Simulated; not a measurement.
In the unnamed program at the PBE level (PAW), InAs in the zinc blende structure (F-43m) relaxes to a = 6.186 Å. As has 4 nearest neighbours from 2.68 Å (tetrahedral); In has 4 nearest neighbours from 2.68 Å (tetrahedral). Its formation energy from the elements is -0.24 eV/atom, with no fitted shifts.

Electronic character: no gap, with almost no states at the Fermi level (zero-gap or semimetallic). The screened hybrid HSE06 puts the gap at 0.14 eV (a hybrid on a coarse mesh can open a false gap in a semimetal). Gap from PBE with spin–orbit coupling: none (metallic).

An equation-of-state fit gives a bulk modulus of 48.4 GPa. The relaxed-ion elastic constants in GPa are C11 = 70.7, C12 = 37.3, C44 = 33.4. The elastic constants imply a Debye temperature near 234 K. The phonon dispersion is stable (no imaginary branch). The highest mode at Γ lies at 199 cm⁻¹. Bader charges are As -0.74, In +0.74 e.

Measured, for comparison: gap (eV) 0.44 [E0, Γ; static lattice; as given in arXiv:2302.06325] against 0.00 (0.00 with spin–orbit coupling); a (Å) 6.047 [static lattice; 0 K; as given in Daniel Mejia-Rodriguez, S. B. Trickey, Physical review. B. (2018), arXiv:1807.09216] against 6.186; B₀ (GPa) 58.6 [static lattice; 0 K; as given in Daniel Mejia-Rodriguez, S. B. Trickey, Physical review. B. (2018), arXiv:1807.09216] against 48.4. The calculation is for a static lattice.

The PBE relaxation kept the symmetry of its start. As this level gives no gap, shear constants depend on the k-mesh and smearing (Fermi–Dirac, 0.1 eV here). As this level gives no gap, phonon frequencies hold no LO–TO term and depend on the k-mesh and smearing (Fermi–Dirac, 0.1 eV here). The references are the lowest solids computed at this level, not always the standard phases. Spin–orbit coupling is left out wherever it is not named.

Potentials: the later of the program's two PAW sets.
